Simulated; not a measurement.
With plane-wave PAW PBE, TiCu in the tetragonal phase (P4/nmm; Ti on 2c, Cu on 2c) relaxes to a = 3.125 Å, c = 5.918 Å. Its formation energy from the elements is -0.14 eV/atom, with no fitted shifts.

Electronic character: metallic (no gap).

An equation-of-state fit gives a bulk modulus of 132 GPa. The relaxed-ion elastic constants in GPa are C11 = 179, C12 = 107, C13 = 106, C33 = 188, C44 = 86.7, C66 = 89.1. The elastic constants imply a Debye temperature near 426 K. The highest mode at Γ lies at 298 cm⁻¹.

Measured, for comparison: ΔH_f (eV/atom) -0.10 [room temperature; 298 K; as given in Amanda Wang, Ryan Kingsbury, Matthew McDermott et al., Scientific Reports (2021), doi:10.1038/s41598-021-94550-5] against -0.14. The calculation is for a static lattice.

The workflow started from a Materials Project entry (that database holds measured and hypothetical structures alike); the Crystallography Open Database files this formula in space group No. 129, but the cells were not matched. Its standing as an ambient phase is unchecked. The PBE relaxation kept the symmetry of its start; of distortions, only those at the zone centre were tested. No spin polarisation was allowed. As this level gives no gap, shear constants depend on the k-mesh and smearing (Fermi–Dirac, 0.1 eV here). As this level gives no gap, phonon frequencies hold no LO–TO term and depend on the k-mesh and smearing (Fermi–Dirac, 0.1 eV here). Axis ratios of metals converge slowly with the k-mesh, so a and c are less sure than the volume. The references are the lowest solids computed at this level, not always the standard phases.

Potentials: the later of the program's two PAW sets.
